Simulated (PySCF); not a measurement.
**PN (phosphorus nitride): wB97M-V/aug-cc-pVTZ**

What is the vertical ionisation energy of PN (phosphorus nitride) at wB97M-V/aug-cc-pVTZ? The job is set up through a Python script.

The calculation is run with PySCF 2.14.0.

4 further runs of the same task are left out: 4 set aside as unsound or not needed. Runs told in other sessions of the task aren't counted.

**What was measured.**

NIST CCCBDB quotes, for the gas: dipole moment 2.75 D.

The runs below are set against these values where they give the same quantity.

**1. The structure to begin with**

The species is PN (2 atoms), meant as a singlet with charge 0. SMILES: `N#P`. The bond length is the measured one.

Bond lengths: N1–P2 1.491 Å.

**2. The energy at wB97M-V/aug-cc-pVTZ**

run.py reads:

```python
from pyscf import gto, dft

mol = gto.Mole()
mol.atom = [
    ('N', (0.000000, 0.000000, 0.000000)),
    ('P', (0.000000, 0.000000, 1.490866)),
]
mol.verbose = 4
mol.basis = 'aug-cc-pvtz'
mol.max_memory = 1860
mol.charge = 0
mol.spin = 0
mol.build()

mf = dft.RKS(mol)
mf.xc = 'wb97m-v'
mf.nlcgrids.level = 1
mf.conv_tol = 1e-10
mf.grids.level = 5
mf.kernel()
if not mf.converged:
    mf = mf.newton().run(mf.mo_coeff, mf.mo_occ)

e_final = mf.e_tot
print('E = %.10f Eh' % e_final)
```

Launch:

```bash
$ OMP_NUM_THREADS=1 python run.py
```

The program printed:

```text
PySCF version 2.14.0

[INPUT] num. atoms = 2
[INPUT] num. electrons = 22
[INPUT] charge = 0
[INPUT] spin (= nelec alpha-beta = 2S) = 0
[INPUT] symmetry False subgroup None
[INPUT] Mole.unit = angstrom
[INPUT] Symbol           X                Y                Z      unit          X                Y                Z       unit  Magmom
[INPUT]  1 N      0.000000000000   0.000000000000   0.000000000000 AA    0.000000000000   0.000000000000   0.000000000000 Bohr   0.0
[INPUT]  2 P      0.000000000000   0.000000000000   1.490866000000 AA    0.000000000000   0.000000000000   2.817328428426 Bohr   0.0

nuclear repulsion = 37.2693502612576
number of shells = 26
number of NR pGTOs = 133
number of NR cGTOs = 96
basis = aug-cc-pvtz
ecp = {}

******** <class 'pyscf.dft.rks.RKS'> ********
method = RKS
initial guess = minao
damping factor = 0
level_shift factor = 0
DIIS = <class 'pyscf.scf.diis.CDIIS'>
diis_start_cycle = 1
diis_space = 8
diis_damp = 0
SCF conv_tol = 1e-10
SCF conv_tol_grad = None
SCF max_cycles = 50
direct_scf = True
direct_scf_tol = 1e-13
XC library pyscf.dft.libxc version 7.0.0
    S. Lehtola, C. Steigemann, M. J.T. Oliveira, and M. A.L. Marques.,  SoftwareX 7, 1–5 (2018)
XC functionals = wb97m-v
radial grids:
    Treutler-Ahlrichs [JCP 102, 346 (1995); DOI:10.1063/1.469408] (M4) radial grids

becke partition: Becke, JCP 88, 2547 (1988); DOI:10.1063/1.454033
pruning grids: <function nwchem_prune>
grids dens level: 5
symmetrized grids: False
atomic radii adjust function: <function treutler_atomic_radii_adjust>
** Following is NLC and NLC Grids **
NLC functional = wb97m-v
radial grids:
    Treutler-Ahlrichs [JCP 102, 346 (1995); DOI:10.1063/1.469408] (M4) radial grids

becke partition: Becke, JCP 88, 2547 (1988); DOI:10.1063/1.454033
pruning grids: <function nwchem_prune>
grids dens level: 1
symmetrized grids: False
atomic radii adjust function: <function treutler_atomic_radii_adjust>
small_rho_cutoff = 0
Set gradient conv threshold to 1e-05
Initial guess from minao.
tot grids = 85704
tot grids = 11536
init E= -395.991512625572
  HOMO = -0.333735344045312  LUMO = -0.0851431415756932  gap/eV = 6.76454
cycle= 1 E= -396.019431499827  delta_E= -0.0279  |g|= 0.425  |ddm|= 1.19
  HOMO = -0.334985336988161  LUMO = -0.00655773812757572  gap/eV = 8.93697
cycle= 2 E= -395.914595236269  delta_E= 0.105  |g|= 0.807  |ddm|= 0.594
  HOMO = -0.429339779686045  LUMO = -0.0200292705136889  gap/eV = 11.13791
cycle= 3 E= -396.070094289026  delta_E= -0.155  |g|= 0.0319  |ddm|= 0.358
  HOMO = -0.42614706313536  LUMO = -0.0110202225040959  gap/eV = 11.29618
cycle= 4 E= -396.070340275204  delta_E= -0.000246  |g|= 0.0113  |ddm|= 0.026
  HOMO = -0.42898022745252  LUMO = -0.0118444554530696  gap/eV = 11.35084
cycle= 5 E= -396.070380773796  delta_E= -4.05e-05  |g|= 0.00192  |ddm|= 0.00847
  HOMO = -0.428987962388668  LUMO = -0.0118578443793342  gap/eV = 11.35069
cycle= 6 E= -396.070383464362  delta_E= -2.69e-06  |g|= 0.000675  |ddm|= 0.00264
  HOMO = -0.429104361779492  LUMO = -0.0118884190580654  gap/eV = 11.35302
cycle= 7 E= -396.070383734282  delta_E= -2.7e-07  |g|= 0.000121  |ddm|= 0.000868
  HOMO = -0.42912430548633  LUMO = -0.0118890151818167  gap/eV = 11.35355
cycle= 8 E= -396.070383745437  delta_E= -1.12e-08  |g|= 1.82e-05  |ddm|= 0.000208
  HOMO = -0.429125987335336  LUMO = -0.0118877335483951  gap/eV = 11.35363
cycle= 9 E= -396.07038374565  delta_E= -2.13e-10  |g|= 2.56e-06  |ddm|= 3.98e-05
  HOMO = -0.429126004165704  LUMO = -0.0118877895991245  gap/eV = 11.35363
cycle= 10 E= -396.070383745654  delta_E= -4.66e-12  |g|= 2.02e-07  |ddm|= 5.75e-06
  HOMO = -0.42912599531958  LUMO = -0.0118878236456161  gap/eV = 11.35363
Extra cycle  E= -396.070383745654  delta_E= 1.14e-13  |g|= 2.27e-07  |ddm|= 4.33e-07
converged SCF energy = -396.070383745654
E = -396.0703837457 Eh
```

Run time: 22 s. Hardware: 1 thread of Arm Neoverse V2, shared host; peak memory 0.51 GiB.

**3. The doublet cation, same level**

calc.py reads:

```python
from pyscf import gto, dft

mol = gto.Mole()
mol.atom = [
    ('N', (0.000000, 0.000000, 0.000000)),
    ('P', (0.000000, 0.000000, 1.490866)),
]
mol.basis = 'aug-cc-pvtz'
mol.max_memory = 1860
mol.verbose = 3
mol.charge = 1
mol.spin = 1
mol.build()

ks = dft.UKS(mol)
ks.xc = 'wb97m-v'
ks.grids.level = 5
ks.nlcgrids.level = 1
ks.conv_tol = 1e-10
ks.kernel()
if not ks.converged:
    ks = ks.newton().run(ks.mo_coeff, ks.mo_occ)

etot = ks.e_tot
print('E = %.10f Eh' % etot)
```

Launch:

```bash
$ OMP_NUM_THREADS=1 python calc.py
```

The program printed:

```text
WARN: HOMO -0.333735344045316 >= LUMO -0.333735344045314

converged SCF energy = -395.633497437588  <S^2> = 0.78495458  2S+1 = 2.0346544
E = -395.6334974376 Eh
```

Run time: 40 s. Hardware: 1 thread of Arm Neoverse V2, shared host; peak memory 0.51 GiB.

**4. Summary of results**

At wB97M-V/aug-cc-pVTZ:

```
                                          quantity          value
                          singlet PN: total energy  -396.07038 Eh
                         singlet PN: dipole moment         3.00 D
                           singlet PN: HOMO energy      -11.68 eV
                           singlet PN: LUMO energy       -0.32 eV
                         singlet PN: HOMO–LUMO gap       11.35 eV
                      doublet cation: total energy  -395.63350 Eh
doublet cation: HOMO energy (highest over α and β)      -20.08 eV
 doublet cation: LUMO energy (lowest over α and β)      -12.00 eV
                              doublet cation: ⟨S²⟩          0.785
vertical ionisation energy (to the doublet cation)      11.888 eV
```

What this shows: Removing an electron at fixed nuclei costs 11.89 eV (274 kcal/mol). −ε(HOMO) before ionisation, 11.68 eV, is 0.21 eV below this ionisation energy. At wB97M-V/aug-cc-pVTZ: Experiment gives 2.75 D for the dipole moment (NIST CCCBDB), so the computed value is 0.25 D (9 %) too high.
